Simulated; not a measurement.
ZrS$_{2}$ (CdI2 type): measured values beside static-lattice DFT from the program (plane waves, PAW), each functional on its own relaxed cell.

Basis and source of the measured values:
- a, c: temperature not stated; as given in Torbjörn Björkman, The Journal of Chemical Physics (2014), arXiv:1406.2436
- gap: fundamental, indirect; temperature not stated; as given in Miłosz Rybak, Tomasz Woźniak, Magdalena Birowska et al., Nanomaterials (2022), arXiv:2210.12074
- ΔH_f: room temperature; 298 K; as given in Yubo Zhang, Daniil A. Kitchaev, Julia Yang et al., npj Computational Materials (2018), doi:10.1038/s41524-018-0065-z

| quantity | measured | PBE | r²SCAN |
|---|---|---|---|
| a (Å) | 3.662 | 3.686 | (withheld) |
| c (Å) | 5.805 | 6.766 | (withheld) |
| gap (eV) | 1.70 | 1.14 | (withheld) |
| ΔH_f (eV/atom) | -1.96 | -1.57 | (withheld) |

Question: What belongs in the gaps?

Answer: 
- a (Å), r²SCAN: 3.691
- c (Å), r²SCAN: 6.099
- gap (eV), r²SCAN: 1.37
- ΔH_f (eV/atom), r²SCAN: -1.80

A length over 15 % off may mean another phase or state, or a fault of the measured value.

Where the basis is not the static lattice, differences also hold thermal and zero-point effects, which the calculations leave out.

Relaxed far from the usual cell of the phase: ZrS2, CdI2 type with PBE. Weakly bound layers, chains or molecules computed without a dispersion correction, so cells and soft constants are ill determined: ZrS2, CdI2 type with PBE; ZrS2, CdI2 type with r²SCAN. All cells were relaxed under the symmetry of their starts (and spin orders); stability against distortions was not tested throughout. Rows with no word on spin ran without spin polarisation. Scalar-relativistic: spin–orbit coupling is off unless named, which matters more the heavier the elements.

Potentials: the earlier of the program's two PAW sets. The files were generated under PBE; for other functionals the program regenerates the frozen cores, and for LDA and PBEsol the local potential too.

The program is a plane-wave DFT code.

Formation energies count from the lowest solids of the elements computed at the same level, not from gases.
